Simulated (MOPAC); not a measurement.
# RM1 run of C4H10O (tert-butanol), part 2 of 2

MOPAC 23.2.5. Earlier steps stand in the parts before.

### Step 3. The doublet cation: a geometry optimisation at RM1

run.mop reads:

```
RM1 DISP GNORM=0.05 CHARGE=1 CYCLES=300 DOUBLET AUX(PRECISION=9) THREADS=1
RM1 optimise

C     -1.268555 +1     0.493999 +1     0.509118 +1
C      0.133838 +1     0.219916 +1    -0.045741 +1
C      1.031509 +1    -0.373244 +1     1.044088 +1
C      0.049270 +1    -0.732587 +1    -1.243770 +1
O      0.756563 +1     1.416986 +1    -0.415202 +1
H     -1.244937 +1     1.213362 +1     1.339997 +1
H     -1.947798 +1     0.908121 +1    -0.249474 +1
H     -1.739956 +1    -0.422159 +1     0.889630 +1
H      1.125173 +1     0.298473 +1     1.909306 +1
H      2.051306 +1    -0.560526 +1     0.678776 +1
H      0.635948 +1    -1.328943 +1     1.413401 +1
H     -0.353104 +1    -1.712832 +1    -0.954667 +1
H      1.036133 +1    -0.909659 +1    -1.694424 +1
H     -0.599516 +1    -0.347216 +1    -2.043093 +1
H      0.225858 +1     1.827965 +1    -1.103232 +1
```

Run with:

```sh
mopac run.mop
```

run.out:

```text
MOPAC v23.2.5
RM1 CALCULATION RESULTS

 *  RM1        - The RM1 Hamiltonian to be used
 *  DOUBLET    - SPIN STATE DEFINED AS A DOUBLET
 *
 *
 *
 *                 CHARGE ON SYSTEM = +1
 *
 *
 *
 *  THREADS=1  - MULTI-THREADING NOT USED
 *  CYCLES=    - DO A MAXIMUM OF 300 STEPS
 *  GNORM      - EXIT WHEN GRADIENT NORM DROPS BELOW 0.050
 *  AUX        - OUTPUT AUXILIARY INFORMATION
 *  DISP       - PRINT DISPERSION AND HYDROGEN BOND ENERGIES
RM1 DISP GNORM=0.05 CHARGE=1 CYCLES=300 DOUBLET AUX(PRECISION=9) THREADS=1
 RM1 optimise

   ATOM   CHEMICAL          X               Y               Z
  NUMBER   SYMBOL      (ANGSTROMS)     (ANGSTROMS)     (ANGSTROMS)

     1       C         -1.26855500  *   0.49399900  *   0.50911800  *
     2       C          0.13383800  *   0.21991600  *  -0.04574100  *
     3       C          1.03150900  *  -0.37324400  *   1.04408800  *
     4       C          0.04927000  *  -0.73258700  *  -1.24377000  *
     5       O          0.75656300  *   1.41698600  *  -0.41520200  *
     6       H         -1.24493700  *   1.21336200  *   1.33999700  *
     7       H         -1.94779800  *   0.90812100  *  -0.24947400  *
     8       H         -1.73995600  *  -0.42215900  *   0.88963000  *
     9       H          1.12517300  *   0.29847300  *   1.90930600  *
    10       H          2.05130600  *  -0.56052600  *   0.67877600  *
    11       H          0.63594800  *  -1.32894300  *   1.41340100  *
    12       H         -0.35310400  *  -1.71283200  *  -0.95466700  *
    13       H          1.03613300  *  -0.90965900  *  -1.69442400  *
    14       H         -0.59951600  *  -0.34721600  *  -2.04309300  *
    15       H          0.22585800  *   1.82796500  *  -1.10323200  *

          CARTESIAN COORDINATES

    NO.       ATOM           X           Y           Z

     1         C         -1.2686      0.4940      0.5091
     2         C          0.1338      0.2199     -0.0457
     3         C          1.0315     -0.3732      1.0441
     4         C          0.0493     -0.7326     -1.2438
     5         O          0.7566      1.4170     -0.4152
     6         H         -1.2449      1.2134      1.3400
     7         H         -1.9478      0.9081     -0.2495
     8         H         -1.7400     -0.4222      0.8896
     9         H          1.1252      0.2985      1.9093
    10         H          2.0513     -0.5605      0.6788
    11         H          0.6359     -1.3289      1.4134
    12         H         -0.3531     -1.7128     -0.9547
    13         H          1.0361     -0.9097     -1.6944
    14         H         -0.5995     -0.3472     -2.0431
    15         H          0.2259      1.8280     -1.1032

           Empirical Formula: C4 H10 O  =    15 atoms

      MOLECULAR POINT GROUP   :   Cs

 DOUBLET STATE CALCULATION

          UHF CALCULATION, NO. OF ALPHA ELECTRONS =   16
                           NO. OF BETA  ELECTRONS =   15

          Geometry optimization using EF

          DIAGONAL MATRIX USED AS START HESSIAN

 CYCLE:     1 TIME:   0.004 TIME LEFT:  2.00D  GRAD.:    70.339 HEAT:  161.6478
 CYCLE:     2 TIME:   0.004 TIME LEFT:  2.00D  GRAD.:    82.209 HEAT:  161.2253
 CYCLE:     3 TIME:   0.004 TIME LEFT:  2.00D  GRAD.:    53.298 HEAT:  159.4713
 CYCLE:     4 TIME:   0.004 TIME LEFT:  2.00D  GRAD.:    40.304 HEAT:  158.4103
 CYCLE:     5 TIME:   0.004 TIME LEFT:  2.00D  GRAD.:    52.034 HEAT:  157.0064
 CYCLE:     6 TIME:   0.004 TIME LEFT:  2.00D  GRAD.:    59.003 HEAT:  154.3909
 CYCLE:     7 TIME:   0.000 TIME LEFT:  2.00D  GRAD.:    82.141 HEAT:  151.5394
 CYCLE:     8 TIME:   0.004 TIME LEFT:  2.00D  GRAD.:    60.716 HEAT:  149.7584
 CYCLE:     9 TIME:   0.000 TIME LEFT:  2.00D  GRAD.:    36.591 HEAT:  148.2537
 CYCLE:    10 TIME:   0.004 TIME LEFT:  2.00D  GRAD.:    80.664 HEAT:  148.2068
 CYCLE:    11 TIME:   0.000 TIME LEFT:  2.00D  GRAD.:    69.964 HEAT:  147.3512
 CYCLE:    12 TIME:   0.004 TIME LEFT:  2.00D  GRAD.:    32.632 HEAT:  146.1075
 CYCLE:    13 TIME:   0.004 TIME LEFT:  2.00D  GRAD.:    36.096 HEAT:  145.8116
 CYCLE:    14 TIME:   0.000 TIME LEFT:  2.00D  GRAD.:    20.147 HEAT:  145.1565
 CYCLE:    15 TIME:   0.004 TIME LEFT:  2.00D  GRAD.:    26.661 HEAT:  144.9246
 CYCLE:    16 TIME:   0.000 TIME LEFT:  2.00D  GRAD.:    18.926 HEAT:  144.4522
 CYCLE:    17 TIME:   0.000 TIME LEFT:  2.00D  GRAD.:    14.701 HEAT:  144.1554
 CYCLE:    18 TIME:   0.004 TIME LEFT:  2.00D  GRAD.:    13.678 HEAT:  144.0110
 CYCLE:    19 TIME:   0.000 TIME LEFT:  2.00D  GRAD.:     7.774 HEAT:  143.9500
 CYCLE:    20 TIME:   0.004 TIME LEFT:  2.00D  GRAD.:     5.867 HEAT:  143.9277
 CYCLE:    21 TIME:   0.000 TIME LEFT:  2.00D  GRAD.:     3.013 HEAT:  143.9085
 CYCLE:    22 TIME:   0.000 TIME LEFT:  2.00D  GRAD.:     3.087 HEAT:  143.8910
 CYCLE:    23 TIME:   0.004 TIME LEFT:  2.00D  GRAD.:     5.443 HEAT:  143.8559
 CYCLE:    24 TIME:   0.000 TIME LEFT:  2.00D  GRAD.:     5.126 HEAT:  143.8291
 CYCLE:    25 TIME:   0.000 TIME LEFT:  2.00D  GRAD.:     4.013 HEAT:  143.8015
 CYCLE:    26 TIME:   0.004 TIME LEFT:  2.00D  GRAD.:     4.042 HEAT:  143.7716
 CYCLE:    27 TIME:   0.000 TIME LEFT:  2.00D  GRAD.:     4.134 HEAT:  143.7508
 CYCLE:    28 TIME:   0.000 TIME LEFT:  2.00D  GRAD.:     2.517 HEAT:  143.7368
 CYCLE:    29 TIME:   0.004 TIME LEFT:  2.00D  GRAD.:     1.814 HEAT:  143.7277
 CYCLE:    30 TIME:   0.000 TIME LEFT:  2.00D  GRAD.:     1.685 HEAT:  143.7218
 CYCLE:    31 TIME:   0.004 TIME LEFT:  2.00D  GRAD.:     1.494 HEAT:  143.7187
 CYCLE:    32 TIME:   0.000 TIME LEFT:  2.00D  GRAD.:     1.110 HEAT:  143.7164
 CYCLE:    33 TIME:   0.000 TIME LEFT:  2.00D  GRAD.:     0.878 HEAT:  143.7147
 CYCLE:    34 TIME:   0.004 TIME LEFT:  2.00D  GRAD.:     0.756 HEAT:  143.7131
 CYCLE:    35 TIME:   0.000 TIME LEFT:  2.00D  GRAD.:     0.742 HEAT:  143.7118
 CYCLE:    36 TIME:   0.000 TIME LEFT:  2.00D  GRAD.:     0.827 HEAT:  143.7101
 CYCLE:    37 TIME:   0.004 TIME LEFT:  2.00D  GRAD.:     0.871 HEAT:  143.7086
 CYCLE:    38 TIME:   0.000 TIME LEFT:  2.00D  GRAD.:     0.799 HEAT:  143.7072
 CYCLE:    39 TIME:   0.004 TIME LEFT:  2.00D  GRAD.:     0.685 HEAT:  143.7058
 CYCLE:    40 TIME:   0.000 TIME LEFT:  2.00D  GRAD.:     0.609 HEAT:  143.7048
 CYCLE:    41 TIME:   0.000 TIME LEFT:  2.00D  GRAD.:     0.546 HEAT:  143.7039
 CYCLE:    42 TIME:   0.004 TIME LEFT:  2.00D  GRAD.:     0.509 HEAT:  143.7032
 CYCLE:    43 TIME:   0.000 TIME LEFT:  2.00D  GRAD.:     0.521 HEAT:  143.7025
 CYCLE:    44 TIME:   0.004 TIME LEFT:  2.00D  GRAD.:     0.546 HEAT:  143.7018
 CYCLE:    45 TIME:   0.000 TIME LEFT:  2.00D  GRAD.:     0.507 HEAT:  143.7012
 CYCLE:    46 TIME:   0.000 TIME LEFT:  2.00D  GRAD.:     0.432 HEAT:  143.7009
 CYCLE:    47 TIME:   0.004 TIME LEFT:  2.00D  GRAD.:     0.372 HEAT:  143.7005
 CYCLE:    48 TIME:   0.000 TIME LEFT:  2.00D  GRAD.:     0.328 HEAT:  143.7002
 CYCLE:    49 TIME:   0.000 TIME LEFT:  2.00D  GRAD.:     0.249 HEAT:  143.7000
 CYCLE:    50 TIME:   0.004 TIME LEFT:  2.00D  GRAD.:     0.199 HEAT:  143.6998
 CYCLE:    51 TIME:   0.000 TIME LEFT:  2.00D  GRAD.:     0.203 HEAT:  143.6997
 CYCLE:    52 TIME:   0.000 TIME LEFT:  2.00D  GRAD.:     0.258 HEAT:  143.6996
 CYCLE:    53 TIME:   0.004 TIME LEFT:  2.00D  GRAD.:     0.234 HEAT:  143.6995
 CYCLE:    54 TIME:   0.000 TIME LEFT:  2.00D  GRAD.:     0.215 HEAT:  143.6993
 CYCLE:    55 TIME:   0.000 TIME LEFT:  2.00D  GRAD.:     0.405 HEAT:  143.6992
 CYCLE:    56 TIME:   0.004 TIME LEFT:  2.00D  GRAD.:     0.333 HEAT:  143.6991
 CYCLE:    57 TIME:   0.000 TIME LEFT:  2.00D  GRAD.:     0.242 HEAT:  143.6986
 CYCLE:    58 TIME:   0.000 TIME LEFT:  2.00D  GRAD.:     0.247 HEAT:  143.6984
 CYCLE:    59 TIME:   0.004 TIME LEFT:  2.00D  GRAD.:     0.287 HEAT:  143.6981
 CYCLE:    60 TIME:   0.000 TIME LEFT:  2.00D  GRAD.:     0.327 HEAT:  143.6981
 CYCLE:    61 TIME:   0.000 TIME LEFT:  2.00D  GRAD.:     0.377 HEAT:  143.6978
 CYCLE:    62 TIME:   0.004 TIME LEFT:  2.00D  GRAD.:     0.703 HEAT:  143.6997
 CYCLE:    63 TIME:   0.004 TIME LEFT:  2.00D  GRAD.:     0.564 HEAT:  143.6973
 CYCLE:    64 TIME:   0.000 TIME LEFT:  2.00D  GRAD.:     0.254 HEAT:  143.6967
 CYCLE:    65 TIME:   0.008 TIME LEFT:  2.00D  GRAD.:     2.780 HEAT:  143.6996
 CYCLE:    66 TIME:   0.000 TIME LEFT:  2.00D  GRAD.:     1.508 HEAT:  143.7034
 CYCLE:    67 TIME:   0.008 TIME LEFT:  2.00D  GRAD.:     3.824 HEAT:  143.7072
 CYCLE:    68 TIME:   0.000 TIME LEFT:  2.00D  GRAD.:     3.551 HEAT:  143.7032
 CYCLE:    69 TIME:   0.004 TIME LEFT:  2.00D  GRAD.:     1.978 HEAT:  143.6991
 CYCLE:    70 TIME:   0.000 TIME LEFT:  2.00D  GRAD.:     0.746 HEAT:  143.6975
 CYCLE:    71 TIME:   0.004 TIME LEFT:  2.00D  GRAD.:     2.496 HEAT:  143.7002
 CYCLE:    72 TIME:   0.000 TIME LEFT:  2.00D  GRAD.:     0.512 HEAT:  143.6961
 CYCLE:    73 TIME:   0.000 TIME LEFT:  2.00D  GRAD.:     0.193 HEAT:  143.6964
 CYCLE:    74 TIME:   0.004 TIME LEFT:  2.00D  GRAD.:     0.112 HEAT:  143.6964
 CYCLE:    75 TIME:   0.000 TIME LEFT:  2.00D  GRAD.:     0.099 HEAT:  143.6963
 CYCLE:    76 TIME:   0.000 TIME LEFT:  2.00D  GRAD.:     0.086 HEAT:  143.6963
 CYCLE:    77 TIME:   0.004 TIME LEFT:  2.00D  GRAD.:     0.060 HEAT:  143.6963
 CYCLE:    78 TIME:   0.000 TIME LEFT:  2.00D  GRAD.:     0.060 HEAT:  143.6963
 CYCLE:    79 TIME:   0.000 TIME LEFT:  2.00D  GRAD.:     0.044 HEAT:  143.6963

     GRADIENT =  0.04358 IS LESS THAN CUTOFF =  0.05000

 -------------------------------------------------------------------------------
 RM1 DISP GNORM=0.05 CHARGE=1 CYCLES=300 DOUBLET AUX(PRECISION=9) THREADS=1
 RM1 optimise

     GEOMETRY OPTIMISED USING EIGENVECTOR FOLLOWING (EF).
     SCF FIELD WAS ACHIEVED

                              RM1 CALCULATION

          FINAL HEAT OF FORMATION =        143.69628 KCAL/MOL =     601.22522 KJ/MOL

          TOTAL ENERGY            =     -21946.80399 KCAL/MOL = ELECTRONIC ENERGY + CORE-CORE REPULSION
          ENERGY OF ATOMS         =      22090.50027 KCAL/MOL
                              SUM =        143.69628 KCAL/MOL
          DISPERSION ENERGY       =          0.00000 KCAL/MOL
                              SUM =        143.69628 KCAL/MOL = FINAL HEAT OF FORMATION

          TOTAL ENERGY            =       -951.70350 EV
          ELECTRONIC ENERGY       =      -3606.12792 EV
          CORE-CORE REPULSION     =       2654.42442 EV
          COSMO AREA              =        128.87 SQUARE ANGSTROMS
          COSMO VOLUME            =        121.35 CUBIC ANGSTROMS

          GRADIENT NORM           =          0.04358          =       0.01125 PER ATOM
          IONIZATION POTENTIAL    =         14.510354 EV
          ALPHA SOMO LUMO (EV)    =        -14.510 -6.300
          BETA  SOMO LUMO (EV)    =        -17.823 -6.400
          NO. OF ALPHA ELECTRONS  =         16
          NO. OF BETA  ELECTRONS  =         15
          MOLECULAR WEIGHT        =         74.1224         POINT GROUP:  C1

          MOLECULAR DIMENSIONS (Angstroms)

            Atom       Atom       Distance
            H    14    H     9     4.72083
            H    13    H     6     4.17187
            H    15    H    12     3.65908

          SCF CALCULATIONS        =         94

          WALL-CLOCK TIME         =      0.148 SECONDS
          COMPUTATION TIME        =      0.143 SECONDS

   ATOM   CHEMICAL          X               Y               Z
  NUMBER   SYMBOL      (ANGSTROMS)     (ANGSTROMS)     (ANGSTROMS)

     1       C         -1.28192682  *   0.55941951  *   0.51905195  *
     2       C          0.17672786  *   0.56138106  *   0.32716189  *
     3       C          1.08070036  *  -0.32185740  *   1.08745532  *
     4       C         -0.01056679  *  -1.07844568  *  -1.57040376  *
     5       O          0.78241489  *   1.42027733  *  -0.43284282  *
     6       H         -1.55946361  *   1.12729426  *   1.43266449  *
     7       H         -1.87241986  *   0.99754666  *  -0.30593942  *
     8       H         -1.69372273  *  -0.45516222  *   0.68401135  *
     9       H          1.25638302  *   0.08632410  *   2.10487033  *
    10       H          2.08554306  *  -0.44805713  *   0.64036938  *
    11       H          0.66148144  *  -1.33346398  *   1.23566519  *
    12       H         -0.41885282  *  -1.90698270  *  -1.02381000  *
    13       H          1.04403462  *  -1.05625487  *  -1.77158216  *
    14       H         -0.66889268  *  -0.47792714  *  -2.16843644  *
    15       H          0.18686724  *   2.03209526  *  -0.91503283  *

                             CARTESIAN COORDINATES

   1    C       -1.281926819     0.559419506     0.519051948
   2    C        0.176727862     0.561381057     0.327161893
   3    C        1.080700361    -0.321857400     1.087455316
   4    C       -0.010566794    -1.078445676    -1.570403758
   5    O        0.782414887     1.420277334    -0.432842819
   6    H       -1.559463612     1.127294258     1.432664488
   7    H       -1.872419856     0.997546662    -0.305939415
   8    H       -1.693722731    -0.455162217     0.684011346
   9    H        1.256383018     0.086324105     2.104870333
  10    H        2.085543059    -0.448057132     0.640369383
  11    H        0.661481443    -1.333463978     1.235665187
  12    H       -0.418852815    -1.906982699    -1.023810004
  13    H        1.044034622    -1.056254872    -1.771582156
  14    H       -0.668892682    -0.477927140    -2.168436440
  15    H        0.186867235     2.032095261    -0.915032834

           Empirical Formula: C4 H10 O  =    15 atoms

      MOLECULAR POINT GROUP   :   C1

          ALPHA EIGENVALUES
 -45.39196 -37.96580 -33.74914 -31.54887 -27.99253 -24.02547 -22.28637 -21.93020
 -19.38599 -19.07760 -18.98776 -18.72735 -18.32462 -18.12057 -18.05879 -14.51035
  -6.29991  -3.68001  -2.69371  -2.05428  -1.35604  -1.13812  -1.01661  -0.96331
  -0.32068  -0.13013   0.08715   0.45617   0.54629   0.60702

           BETA EIGENVALUES
 -45.33983 -37.91957 -33.74232 -30.55262 -27.97394 -24.00888 -22.27274 -21.82855
 -19.36927 -19.01210 -18.94528 -18.64007 -18.31209 -17.87330 -17.82308  -6.39994
  -3.76746  -3.39644  -2.68446  -2.04600  -1.34631  -1.13439  -1.00601  -0.96033
  -0.31457  -0.11602   0.09340   0.76957   0.84205   1.07713

              NET ATOMIC CHARGES AND DIPOLE CONTRIBUTIONS

  ATOM NO.   TYPE          CHARGE      No. of ELECS.   s-Pop       p-Pop
    1          C          -0.363296        4.3633     1.16949     3.19380
    2          C           0.456693        3.5433     1.24688     2.29643
    3          C          -0.304802        4.3048     1.16384     3.14096
    4          C          -0.269827        4.2698     1.24397     3.02586
    5          O          -0.146615        6.1466     1.82503     4.32159
    6          H           0.183418        0.8166     0.81658
    7          H           0.155755        0.8442     0.84425
    8          H           0.176603        0.8234     0.82340
    9          H           0.176546        0.8235     0.82345
   10          H           0.167896        0.8321     0.83210
   11          H           0.162579        0.8374     0.83742
   12          H           0.103450        0.8966     0.89655
   13          H           0.108201        0.8918     0.89180
   14          H           0.094951        0.9050     0.90505
   15          H           0.298450        0.7015     0.70155
 DIPOLE           X         Y         Z       TOTAL
 POINT-CHG.    -0.865     1.185     1.881     2.386
 HYBRID        -0.595     0.179    -0.483     0.787
 SUM           -1.460     1.364     1.398     2.439

          ATOMIC ORBITAL ELECTRON POPULATIONS

     Atom    s        px        py        pz
    1  C   1.16949   0.91102   1.15412   1.12866
    2  C   1.24688   0.93664   0.70783   0.65196
    3  C   1.16384   1.05343   1.03479   1.05274
    4  C   1.24397   1.04357   1.00437   0.97791
    5  O   1.82503   1.45705   1.38901   1.47553
    6  H   0.81658
    7  H   0.84425
    8  H   0.82340
    9  H   0.82345
   10  H   0.83210
   11  H   0.83742
   12  H   0.89655
   13  H   0.89180
   14  H   0.90505
   15  H   0.70155

                    (SZ)    =    0.500000
                    (S**2)  =    0.756874

          ATOMIC ORBITAL SPIN POPULATIONS

    Atom   Total    s     px     py     pz
         Atomic
    1  C  0.0009  0.000  0.000  0.000  0.000
    2  C  0.0087 -0.000 -0.000  0.002  0.008
    3  C  0.0012  0.000  0.000 -0.001  0.001
    4  C  1.0843  0.051  0.050  0.398  0.584
    5  O  0.0219  0.001  0.001  0.011  0.009
    6  H  0.0043  0.004
    7  H  0.0003  0.000
    8  H  0.0005  0.001
    9  H  0.0043  0.004
   10  H  0.0003  0.000
   11  H  0.0004  0.000
   12  H -0.0427 -0.043
   13  H -0.0420 -0.042
   14  H -0.0417 -0.042
   15  H -0.0007 -0.001

 *                    *
 * JOB ENDED NORMALLY *
 *                    *

 TOTAL JOB TIME:             0.15 SECONDS

 == MOPAC DONE ==
```

It took 0.18 s on 1 thread of Intel Xeon 6975P-C (Granite Rapids), shared host.

Step by step:

```tsv
step	energy from the first frame kept (eV)	largest force (eV/Å)
0	0.0000	1.7598
4	-0.2013	1.3957
8	-0.5808	0.8103
12	-0.6867	0.7161
16	-0.7585	0.2794
20	-0.7692	0.0673
24	-0.7739	0.0774
28	-0.7771	0.0337
32	-0.7777	0.0190
36	-0.7779	0.0151
40	-0.7781	0.0099
44	-0.7782	0.0134
48	-0.7783	0.0035
52	-0.7783	0.0045
56	-0.7784	0.0039
60	-0.7784	0.0092
64	-0.7783	0.0706
68	-0.7783	0.0499
72	-0.7784	0.0045
76	-0.7785	0.0011
78	-0.7785	0.0008
```

After the run. Bond lengths: C1–C2 1.471 Å, C2–C3 1.475 Å, C2–O5 1.297 Å, C1–H6 1.111 Å, C1–H7 1.105 Å, C1–H8 1.107 Å, C3–H9 1.110 Å, C3–H10 1.107 Å, C3–H11 1.105 Å, C4–H12 1.073 Å, C4–H13 1.074 Å, C4–H14 1.073 Å, O5–H15 0.981 Å. Some angles: C1–C2–C3 122.7°, C1–C2–O5 122.7°, C3–C2–O5 114.4°, C2–C1–H6 110.7°, C2–C1–H7 115.6°, C2–C1–H8 112.9°, C2–C3–H9 110.4°, C2–C3–H10 114.6°, C2–C3–H11 112.6°, C2–O5–H15 114.7°. A long bond or contact: C2–C4 2.515 Å.

### Step 4. Results

The summary covers parts 1 to 2.

At RM1:

| quantity | value |
| --- | --- |
| run 1, RM1: total energy at the end | -35.32353 Eh |
| run 1, RM1: dipole moment | 1.61 D |
| run 1, RM1: HOMO energy | -10.93 eV |
| run 1, RM1: LUMO energy | 3.61 eV |
| run 1, RM1: HOMO–LUMO gap | 14.54 eV |
| run 1, RM1: heat of formation | -75.4 kcal/mol |
| doublet cation: total energy at the end | -34.97446 Eh |
| doublet cation: HOMO energy (over α and β) | -14.51 eV |
| doublet cation: LUMO energy (over α and β) | -6.40 eV |
| doublet cation: heat of formation | 143.7 kcal/mol |
| doublet cation: ⟨S²⟩ | 0.757 |
| adiabatic ionisation energy (to the doublet cation, no zero-point term) | 9.499 eV |

What this shows: The adiabatic ionisation energy (to the doublet cation, no zero-point term) is 9.50 eV (219 kcal/mol). The second species lost a bond as it relaxed, so this leads to another structure. The optimisation (run 1, RM1) took 67 steps and changed the energy by -0.137 eV. The measured heat of formation at 298 K is -74.7 kcal/mol (CRC Handbook of Chemistry and Physics); the method is off by -0.7 kcal/mol. The optimisation (doublet cation) took 78 steps and changed the energy by -0.778 eV. Bonds broke or formed on the way.
